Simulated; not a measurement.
WC in space group P-6m2 (No. 187; W on 1a, C on 1f), DFT-PBEsol with PAW potentials, all energies at zero smearing, with the estimated change up to a 700 eV cutoff added, with one set of potentials and settings (totals compare only within such a set). Cell of 2 atoms (1 W, 1 C): -10503.735 eV.

```tsv
element	reference phase	E (eV/atom)
W	Im-3m, 1 atoms in the cell	-10256.5620
C	P6_3/mmc, 4 atoms in the cell	-246.6950
```

Formation energy per atom, worked out: (-10503.735 − 1×(-10256.5620) − 1×(-246.6950))/2 = -0.239 eV/atom (-23 kJ per mol of atoms), at 0 K, without zero-point energy or fitted corrections.

Measured, for comparison: ΔH_f (eV/atom) -0.21 [room temperature; 298 K; as given in Amanda Wang, Ryan Kingsbury, Matthew McDermott et al., Scientific Reports (2021), doi:10.1038/s41598-021-94550-5] against -0.24. The calculation is for a static lattice.

Symmetry was held in the PBEsol relaxation. The run is not spin-polarised. The references are the lowest solids computed at this level, not always the standard phases. Spin–orbit coupling is left out wherever it is not named.

Potentials: the later of the program's two PAW sets.
